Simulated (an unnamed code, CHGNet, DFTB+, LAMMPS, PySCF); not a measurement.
Cubic BN, cohesive energy

Reference value: 6.76 eV/atom (measured, static lattice: zero-point vibration energy added; as tabulated in Mejia-Rodriguez and Trickey (2018), arXiv:1807.09216).

```tsv
level (code)	value (eV/atom)	cell (Å³/atom)	error (eV/atom)
ExTeP BN.extep (LAMMPS)	6.74	5.63	-0.02
DFTB cp2k-nonscc (DFTB+)	7.79	6.34	+1.03
CHGNet 0.3.0 (CHGNet)	6.64	5.94	-0.12
PBE (unnamed code)	6.94	5.95	+0.18
PBE-D3(BJ) (unnamed code)	7.15	5.86	+0.39
r²SCAN-D4 (unnamed code)	6.91	5.85	+0.15
PBE0 (unnamed code)	6.84	5.82	+0.08
Hartree–Fock (PySCF)	4.70 ± 0.09	5.85	-2.06
MP2 (PySCF)	7.13 ± 0.1	5.86	+0.37
```

Leaving aside ExTeP BN.extep, DFTB cp2k-nonscc, CHGNet 0.3.0, which can be fitted to such values or carry a doubt: The best agreement in this table is that of PBE0 (+0.08 eV/atom). Farthest off: Hartree–Fock (-2.06 eV/atom). Of these only PBE0 lands within 0.1 eV/atom.

A ± on a computed value is a rough bar: the spread of its extrapolation, a floor set from checks against published values, or a statistical error. DFTB cp2k-nonscc: the free atoms are run in the same model without spin. DFTB cp2k-nonscc: this tight-binding set is not self-consistent in the charges. CHGNet 0.3.0: free atoms can lie outside what these potentials were trained on. CHGNet 0.3.0: the energies of CHGNet 0.3.0 hold corrections fitted to measured formation enthalpies. Each level is taken at its own relaxed cell. Cutoffs and k meshes differ between the levels. The unnamed code's density-functional and Hartree–Fock values are scalar-relativistic unless marked +SOC, with PAW data made under PBE.

Empirical potentials (ExTeP BN.extep) are fitted to chosen data, which need not cover the solid at hand: agreement can be built in, and what lay outside the fit can be far off. Machine-learned potentials (CHGNet 0.3.0) are trained on DFT data, which may include these solids.

Differences are worked out from the printed values.

The unnamed code is a program for electronic structure.
